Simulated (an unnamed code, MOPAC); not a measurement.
The molecule SiH, multiplicity 2 (the spin of the measured ground state).

Seven points along R, fitted to fifth degree in 1/R; most abundant isotopes. In def2 and cc sets the state is the lowest found near the PBE0 minimum, followed along R.

Correlated levels freeze the cores. CBS: X⁻³ extrapolation of the correlation energy, Hartree–Fock from the larger set. The state that PM6 reach isn't checked.

Run with the unnamed code (Gaussian basis) for Hartree–Fock, density functionals and correlated methods; MOPAC for PM6 (differences of heats of formation). Each number belongs to the level named beside it.

Question: What bond length and harmonic frequency does PM6 give?

Answer: r_e = 1.550 Å, ω_e = 1981 cm⁻¹.

Question: What bond length and harmonic frequency does CCSD(T)/aug-cc-pV(T+d)Z give?

Answer: r_e = 1.525 Å, ω_e = 2028 cm⁻¹.

Question: What bond length and harmonic frequency does CCSD(T)/CBS(aug-cc-pV(T+d)Z, aug-cc-pV(Q+d)Z) give?

Answer: r_e = 1.522 Å, ω_e = 2053 cm⁻¹.

Measured for the ground state: r_e 1.5201 Å [Huber and Herzberg (1979), NIST Chemistry WebBook]. ω_e 2042.5 cm-1, ω_e x_e 36.055 cm-1, B_e 7.5039 cm-1, α_e 0.21814 cm-1 [Irikura, J. Phys. Chem. Ref. Data 36, 389 (2007)]. D_0 3.001 ± 0.02 eV (a handbook's tabulated 298 K bond energy less 3RT/2; such tables hold older values) [Luo, bond dissociation energies, CRC Handbook].

The unnamed code is a program for electronic structure.
